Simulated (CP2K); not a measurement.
# PBE/cc-pVDZ run of C3H6O (propionaldehyde)

Aim: the vertical singlet–triplet gap of C3H6O (propionaldehyde) at PBE/cc-pVDZ, from 2 runs. 

The results are computed with CP2K 2026.2.

**Experimental background.**

Propanal, $\mathrm{C_3H_6O}$: measurements on the syn conformer, with gauche for comparison

Millimetre and submillimetre spectroscopy of commercial propanal vapour at about 2 Pa gives the rotational constants of both conformers. For syn, the lower in energy, the vibrational ground state has $A = 16669.62642 \pm 0.00015$, $B = 5893.503711 \pm 0.000049$ and $C = 4598.982111 \pm 0.000048$ MHz, in Watson's A reduction and with one-standard-deviation uncertainties [1]. For gauche, the constants are $A = 26250.664 \pm 0.015$, $B = 4314.9205 \pm 0.0012$ and $C = 4148.0185 \pm 0.0012$ MHz; these are means over the two ground-state substates, fitted in the S reduction [1]. Zero-point motion separates all these constants from those of a static equilibrium geometry by far more than the fit uncertainties, typically by something of the order of 1%.

Stark-effect measurements, quoted from earlier work, give syn dipole components of 1.71 D along the $a$ axis and 1.85 D along $b$; the $c$ component vanishes by the $C_S$ symmetry [1]. The $a$ component of gauche, also an earlier result, is $2.645 \pm 0.005$ D [1]. Each component refers to the principal axes of its own conformer, so the two $a$ values are not rival measurements of one quantity.

Far-infrared spectroscopy, again earlier work, places the first excited aldehyde torsion of syn $135.1\ \mathrm{cm^{-1}}$ above the ground state, and the first excited methyl torsion at $219.9\ \mathrm{cm^{-1}}$ [1]. The methyl-torsion assignments of syn and gauche were interchanged between one earlier study and another [1].

Reflection-absorption infrared spectroscopy of propanal ice exposed to hydrogen atoms at 10 K, followed through an annealing series, shows a band at $860\ \mathrm{cm^{-1}}$ assigned to the $\mathrm{CH_3}$ rocking mode of propanal [2]. This value belongs to the condensed phase, not to the free molecule.

Sources

[1] "Millimeter and Submillimeter Wave Spectroscopy of Propanal" (2017, arXiv:1707.02148)
[2] "Formation of interstellar propanal and 1-propanol ice: a pathway involving solid-state CO hydrogenation" (2019, arXiv:1905.07801)

This is context; the session makes no direct comparison.

### 1 Starting point

The species is C3H6O (10 atoms), meant as a singlet with charge 0. SMILES: `CCC=O`. The shape is that of a PBE0-D4/def2-TZVP optimisation. This is one conformer, not always the lowest.

Bond lengths: C1–C2 1.524 Å, C2–C3 1.499 Å, C3–O4 1.200 Å, C1–H5 1.091 Å, C1–H6 1.093 Å, C1–H7 1.092 Å, C2–H8 1.091 Å, C2–H9 1.098 Å, C3–H10 1.115 Å. Some angles: C1–C2–C3 111.5°, C2–C3–O4 125.2°, C1–C2–H8 112.1°, C1–C2–H9 109.4°, C3–C2–H8 108.7°, C3–C2–H9 106.9°, C2–C1–H5 110.8°, C2–C1–H6 111.3°, C2–C1–H7 111.1°, C2–C3–H10 114.5°.

### 2 A single-point energy at PBE/cc-pVDZ

The input, run.inp:

```
&FORCE_EVAL
   METHOD QUICKSTEP
   &DFT
      BASIS_SET_FILE_NAME ./cc_pvdz.basis
      POTENTIAL_FILE_NAME POTENTIAL
      &QS
         METHOD GAPW
         EPS_DEFAULT 1.0E-10
      &END QS
      &MGRID
         CUTOFF 280
         REL_CUTOFF 50
         NGRIDS 4
      &END MGRID
      &POISSON
         PERIODIC NONE
         POISSON_SOLVER MULTIPOLE
      &END POISSON
      &SCF
         SCF_GUESS ATOMIC
         EPS_SCF 1.0E-06
         MAX_SCF 50
         &OT
            MINIMIZER DIIS
            PRECONDITIONER FULL_SINGLE_INVERSE
         &END OT
         &OUTER_SCF
            EPS_SCF 1.0E-06
            MAX_SCF 5
         &END OUTER_SCF
      &END SCF
      &XC
         &XC_FUNCTIONAL
            &GGA_X_PBE
            &END GGA_X_PBE
            &GGA_C_PBE
            &END GGA_C_PBE
         &END XC_FUNCTIONAL
      &END XC
      &PRINT
         &MOMENTS
            PERIODIC F
            REFERENCE COM
            MAX_MOMENT 1
         &END MOMENTS
         &MO_CUBES
            NLUMO 5
            NHOMO -1
            WRITE_CUBE F
         &END MO_CUBES
         &LOWDIN ON
         &END LOWDIN
         &HIRSHFELD OFF
         &END HIRSHFELD
         &MO_MOLDEN ON
            NDIGITS 8
            NLUMO 5
         &END MO_MOLDEN
      &END PRINT
   &END DFT
   &SUBSYS
      &CELL
         ABC 10 9.6 10.8
         PERIODIC NONE
      &END CELL
      &COORD
         C      4.170940     5.375875     6.429255
         C      4.888630     4.213245     5.754045
         C      5.783270     4.686405     4.648445
         O      5.755500     4.287705     3.517275
         H      3.587430     5.027825     7.282725
         H      4.881220     6.122115     6.794795
         H      3.489340     5.873035     5.735855
         H      4.190670     3.477885     5.349795
         H      5.528760     3.705255     6.487055
         H      6.510660     5.476285     4.948115
      &END COORD
      &KIND C
         BASIS_SET cc-pVDZ
         POTENTIAL ALL
         LEBEDEV_GRID 194
         RADIAL_GRID 100
      &END KIND
      &KIND O
         BASIS_SET cc-pVDZ
         POTENTIAL ALL
         LEBEDEV_GRID 194
         RADIAL_GRID 100
      &END KIND
      &KIND H
         BASIS_SET cc-pVDZ
         POTENTIAL ALL
         LEBEDEV_GRID 194
         RADIAL_GRID 100
      &END KIND
   &END SUBSYS
&END FORCE_EVAL

&GLOBAL
   PROJECT run
   RUN_TYPE ENERGY
   PRINT_LEVEL MEDIUM
&END GLOBAL
```

The run is started by

```console
OMP_NUM_THREADS=1 cp2k.psmp -i run.inp > run.out 2>&1
```

The program printed, shortened:

```text
CP2K| version string:                                       CP2K version 2026.2
[...]
 GLOBAL| Method name                                                        CP2K
[...]
 GLOBAL| Run type                                                         ENERGY
[...]
 DFT| Spin restricted Kohn-Sham (RKS) calculation                            RKS
 DFT| Multiplicity                                                             1
[...]
 DFT| Charge                                                                   0
[...]
 FUNCTIONAL| GGA_X_PBE:
[...]
 FUNCTIONAL| GGA_C_PBE:
[...]
 QS| Method:                                                                GAPW
[...]
 QS| Density cutoff [a.u.]:                                                140.0
[...]
 QS| Relative density cutoff [a.u.]:                                        25.0
[...]
                             - Atoms:                                         10
[...]
                             - Spherical basis functions:                     86
[...]
 Number of electrons:                                                         32
[...]
     1 OT DIIS     0.80E-01    0.9     0.51615051      -181.2785489515 -1.81E+02
[...]
    12 OT DIIS     0.80E-01    0.9     0.00000075      -192.9036472582 -1.48E-11
  *** SCF run converged in    12 steps ***
[...]
  Overlap energy of the core charge distribution:               0.00000716200924
  Self energy of the core charge distribution:               -168.71120383823850
  Core Hamiltonian energy:                                    -25.35286436308911
  Hartree energy:                                              59.95114164190775
  Exchange-correlation energy:                                -11.31434364787439
[...]
                     Mulliken Population Analysis
 #  Atom  Element  Kind  Atomic population                           Net charge
       1     C        1          6.064868                             -0.064868
       2     C        1          6.058400                             -0.058400
       3     C        1          5.888195                              0.111805
       4     O        2          8.154926                             -0.154926
       5     H        3          0.962247                              0.037753
       6     H        3          0.964091                              0.035909
       7     H        3          0.954679                              0.045321
       8     H        3          0.970743                              0.029257
       9     H        3          0.953897                              0.046103
      10     H        3          1.027953                             -0.027953
 # Total charge                             32.000000                  0.000000
[...]
  Dipole moment [Debye]
    X= -0.4345065E+00 Y=  0.4912032E+00 Z=  0.2370684E+01  Total=      2.4597190
[...]
 HOMO - LUMO gap [eV] :    3.892793
 ENERGY| Total FORCE_EVAL ( QS ) energy [hartree]           -192.903647258235111
[...]
```

Run time: 1.8 min. Hardware: 1 thread of Arm Neoverse V2, shared host; peak memory 0.62 GiB.

### 3 The triplet, same level

The input, gas.inp:

```
&GLOBAL
    PROJECT_NAME gas
    RUN_TYPE ENERGY
    PRINT_LEVEL MEDIUM
&END GLOBAL

&FORCE_EVAL
    METHOD Quickstep
    &DFT
        BASIS_SET_FILE_NAME ./cc_pvdz.basis
        POTENTIAL_FILE_NAME POTENTIAL
        CHARGE 0
        MULTIPLICITY 3
        UNRESTRICTED_KOHN_SHAM T
        &QS
            METHOD GAPW
            EPS_DEFAULT 1.0E-10
        &END QS
        &MGRID
            CUTOFF 280
            REL_CUTOFF 50
            NGRIDS 4
        &END MGRID
        &POISSON
            PERIODIC NONE
            POISSON_SOLVER MULTIPOLE
        &END POISSON
        &SCF
            SCF_GUESS ATOMIC
            EPS_SCF 1.0E-06
            MAX_SCF 30
            &OT ON
                MINIMIZER DIIS
                PRECONDITIONER FULL_SINGLE_INVERSE
            &END OT
            &OUTER_SCF
                EPS_SCF 1.0E-06
                MAX_SCF 8
            &END OUTER_SCF
        &END SCF
        &XC
            &XC_FUNCTIONAL
                &GGA_X_PBE
                &END GGA_X_PBE
                &GGA_C_PBE
                &END GGA_C_PBE
            &END XC_FUNCTIONAL
        &END XC
        &PRINT
            &MOMENTS
                PERIODIC F
                REFERENCE COM
                MAX_MOMENT 1
            &END MOMENTS
            &MO_CUBES
                NLUMO 5
                NHOMO -1
                WRITE_CUBE F
            &END MO_CUBES
            &LOWDIN ON
            &END LOWDIN
            &HIRSHFELD OFF
            &END HIRSHFELD
        &END PRINT
    &END DFT
    &SUBSYS
        &CELL
            ABC [angstrom] 10 9.6 10.8
            PERIODIC NONE
        &END CELL
        &COORD
            C      4.170940     5.375875     6.429255
            C      4.888630     4.213245     5.754045
            C      5.783270     4.686405     4.648445
            O      5.755500     4.287705     3.517275
            H      3.587430     5.027825     7.282725
            H      4.881220     6.122115     6.794795
            H      3.489340     5.873035     5.735855
            H      4.190670     3.477885     5.349795
            H      5.528760     3.705255     6.487055
            H      6.510660     5.476285     4.948115
        &END COORD
        &KIND C
            BASIS_SET cc-pVDZ
            POTENTIAL ALL
            LEBEDEV_GRID 194
            RADIAL_GRID 100
        &END KIND
        &KIND O
            BASIS_SET cc-pVDZ
            POTENTIAL ALL
            LEBEDEV_GRID 194
            RADIAL_GRID 100
        &END KIND
        &KIND H
            BASIS_SET cc-pVDZ
            POTENTIAL ALL
            LEBEDEV_GRID 194
            RADIAL_GRID 100
        &END KIND
    &END SUBSYS
&END FORCE_EVAL
```

The run is started by

```console
OMP_NUM_THREADS=1 cp2k.psmp gas.inp > gas.out
```

The program printed, shortened:

```text
CP2K| version string:                                       CP2K version 2026.2
[...]
 GLOBAL| Method name                                                        CP2K
[...]
 GLOBAL| Run type                                                         ENERGY
[...]
 DFT| Spin unrestricted (spin-polarized) Kohn-Sham calculation               UKS
 DFT| Multiplicity                                                             3
[...]
 DFT| Charge                                                                   0
[...]
 FUNCTIONAL| GGA_X_PBE:
[...]
 FUNCTIONAL| GGA_C_PBE:
[...]
 QS| Method:                                                                GAPW
[...]
 QS| Density cutoff [a.u.]:                                                140.0
[...]
 QS| Relative density cutoff [a.u.]:                                        25.0
[...]
                             - Atoms:                                         10
[...]
                             - Spherical basis functions:                     86
[...]
 Number of electrons:                                                         17
[...]
     1 OT DIIS     0.80E-01    1.7     0.25676300      -176.0539424164 -1.76E+02
[...]
     4 OT DIIS     0.80E-01    1.7     0.00000083      -192.7689652000 -3.17E-11
  *** SCF run converged in     4 steps ***
[...]
  Overlap energy of the core charge distribution:               0.00000716200924
  Self energy of the core charge distribution:               -168.71120383823850
  Core Hamiltonian energy:                                    -25.19516452786837
  Hartree energy:                                              59.90791565646633
  Exchange-correlation energy:                                -11.32140243980692
[...]
  Dipole moment [Debye]
    X= -0.2054654E+00 Y=  0.3674716E+00 Z=  0.1564998E+01  Total=      1.6206387
[...]
 HOMO - LUMO gap [eV] :    2.755751
 ENERGY| Total FORCE_EVAL ( QS ) energy [hartree]           -192.768965200045187
[...]
```

It took 6.3 min on 1 thread of Arm Neoverse V2, shared host; peak memory 0.76 GiB.

### 4 What came out

At PBE/cc-pVDZ:

```
                                        quantity          value
                           singlet: total energy  -192.90365 Eh
                          singlet: dipole moment         2.46 D
                            singlet: HOMO energy       -5.44 eV
                            singlet: LUMO energy       -1.55 eV
                          singlet: HOMO–LUMO gap        3.89 eV
                           triplet: total energy  -192.76897 Eh
                          triplet: dipole moment         1.62 D
     triplet: HOMO energy (highest over α and β)       -1.91 eV
                                   triplet: ⟨S²⟩          2.003
vertical energy of the triplet above the singlet       3.665 eV
```

In words: At this shape the triplet lies 3.66 eV (85 kcal/mol) above the singlet.
